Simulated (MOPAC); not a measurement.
A run for MOPAC: PM3 on H2O (SMILES O).

```
PM3 1SCF PRECISE CHARGE=0 THREADS=1
H2O

O      0.27470414 1    -0.11455422 1     0.53960396 1
H     -0.46269598 1    -0.44100008 1     1.07826482 1
H     -0.04261553 1    -0.11150345 1    -0.36776118 1
```

It printed:

```
*******************************************************************************
 **                                                                           **
 **                              MOPAC v23.2.5                                **
 **                                                                           **
 *******************************************************************************
 ** MOPAC's Digital Object Identifier: https://doi.org/10.5281/zenodo.6511958 **
 **                                                                           **
 ** Please cite the open-source release paper for use of this MOPAC version:  **
 ** J. E. Moussa and J. J. P. Stewart (2026)                                  **
 ** MOPAC: An open-source semiempirical molecular orbital program             **
 ** J. Open Source Softw., 11(119), 8025, https://doi.org/10.21105/joss.08025 **
 *******************************************************************************

                              PM3 CALCULATION RESULTS

 *******************************************************************************
 *  PM3        - The PM3 Hamiltonian to be used
 *
 *
 *
 *                 CHARGE ON SYSTEM = 0
 *
 *
 *
 *  PRECISE    - TIGHTER CRITERIA TO BE USED
 *  1SCF       - DO 1 SCF AND THEN STOP
 *  THREADS=1  - MULTI-THREADING NOT USED
 *  T=         - A TIME OF 172800.0 SECONDS REQUESTED
 *  DUMP=N     - RESTART FILE WRITTEN EVERY 7200.0 SECONDS REQUESTED
 *******************************************************************************
PM3 1SCF PRECISE CHARGE=0 THREADS=1
 H2O

   ATOM   CHEMICAL          X               Y               Z
  NUMBER   SYMBOL      (ANGSTROMS)     (ANGSTROMS)     (ANGSTROMS)

     1       O          0.27470414  *  -0.11455422  *   0.53960396  *
     2       H         -0.46269598  *  -0.44100008  *   1.07826482  *
     3       H         -0.04261553  *  -0.11150345  *  -0.36776118  *



          CARTESIAN COORDINATES

    NO.       ATOM           X           Y           Z

     1         O          0.2747     -0.1146      0.5396
     2         H         -0.4627     -0.4410      1.0783
     3         H         -0.0426     -0.1115     -0.3678

  H: (PM3): J. J. P. STEWART, J. COMP. CHEM. 10, 209 (1989).
  O: (PM3): J. J. P. STEWART, J. COMP. CHEM. 10, 209 (1989).

           Empirical Formula: H2 O  =     3 atoms



      MOLECULAR POINT GROUP   :   C2v


      RHF CALCULATION, NO. OF DOUBLY OCCUPIED LEVELS = 4


 -------------------------------------------------------------------------------
 PM3 1SCF PRECISE CHARGE=0 THREADS=1
 H2O



     1SCF WAS SPECIFIED, SO BFGS WAS NOT USED
     SCF FIELD WAS ACHIEVED


                              PM3 CALCULATION
                                                       MOPAC v23.2.5 Linux




          FINAL HEAT OF FORMATION =        -53.13732 KCAL/MOL =    -222.32653 KJ/MOL


          COSMO AREA              =         42.42 SQUARE ANGSTROMS
          COSMO VOLUME            =         25.24 CUBIC ANGSTROMS

          IONIZATION POTENTIAL    =         12.317141 EV
          HOMO LUMO ENERGIES (EV) =        -12.317  3.972
          NO. OF FILLED LEVELS    =          4
          MOLECULAR WEIGHT        =         18.0152         POINT GROUP:  C2v

          MOLECULAR DIMENSIONS (Angstroms)

            Atom       Atom       Distance
            H     3    H     2     1.54144
            H     2    O     1     0.58156
            H     2    O     1     0.00000


          SCF CALCULATIONS        =          1





   ATOM   CHEMICAL          X               Y               Z
  NUMBER   SYMBOL      (ANGSTROMS)     (ANGSTROMS)     (ANGSTROMS)

     1       O          0.27470414  *  -0.11455422  *   0.53960396  *
     2       H         -0.46269598  *  -0.44100008  *   1.07826482  *
     3       H         -0.04261553  *  -0.11150345  *  -0.36776118  *

                             CARTESIAN COORDINATES

   1    O        0.274704140    -0.114554220     0.539603960
   2    H       -0.462695980    -0.441000080     1.078264820
   3    H       -0.042615530    -0.111503450    -0.367761180


           Empirical Formula: H2 O  =     3 atoms



      MOLECULAR POINT GROUP   :   C2v


                  EIGENVALUES
 -36.56533 -17.41089 -14.59857 -12.31714   3.97233   5.16960


              NET ATOMIC CHARGES AND DIPOLE CONTRIBUTIONS

  ATOM NO.   TYPE          CHARGE      No. of ELECS.   s-Pop       p-Pop
    1          O          -0.354247        6.3542     1.77345     4.58080
    2          H           0.177104        0.8229     0.82290
    3          H           0.177142        0.8229     0.82286
 DIPOLE           X         Y         Z       TOTAL
 POINT-CHG.    -0.897    -0.275    -0.314     0.990
 HYBRID        -0.694    -0.212    -0.251     0.768
 SUM           -1.591    -0.487    -0.565     1.757


          ATOMIC ORBITAL ELECTRON POPULATIONS

     Atom    s        px        py        pz
    1  O   1.77345   1.44589   1.91668   1.21823
    2  H   0.82290
    3  H   0.82286

 **********************
 *                    *
 * JOB ENDED NORMALLY *
 *                    *
 **********************




 == MOPAC DONE ==
```

The run finished.

Cost: about 0.03 core-seconds (a rough figure).
